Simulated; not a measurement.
With DFT-r²SCAN with PAW potentials, CdSe in the zinc blende structure (F-43m) relaxes to a = 6.133 Å. Se has 4 nearest neighbours from 2.66 Å (tetrahedral); Cd has 4 nearest neighbours from 2.66 Å (tetrahedral). Its formation energy from the elements is -0.76 eV/atom, with no fitted shifts.

The Kohn–Sham gap is 1.04 eV (direct). The valence maximum lies at Γ and the conduction minimum at Γ. The screened hybrid HSE06 puts the gap at 1.49 eV. Gap from r²SCAN with spin–orbit coupling: 0.92 eV. The electron mass is 0.093 mₑ (isotropic).

An equation-of-state fit gives a bulk modulus of 51.5 GPa. Bader charges are Se -0.82, Cd +0.82 e.

Measured, for comparison: gap (eV) 1.77 [0 K or low temperature; as given in arXiv:1206.3780] against 1.04 (0.92 with spin–orbit coupling); HSE06 1.49; a (Å) 6.077 [room temperature; as given in arXiv:1206.3780] against 6.133. The calculation is for a static lattice.

The r²SCAN relaxation kept the symmetry of its start. The references are the lowest solids computed at this level, not always the standard phases. Scalar-relativistic: spin–orbit coupling is off unless named, which matters more the heavier the elements.

Potentials: the later of the program's two PAW sets.
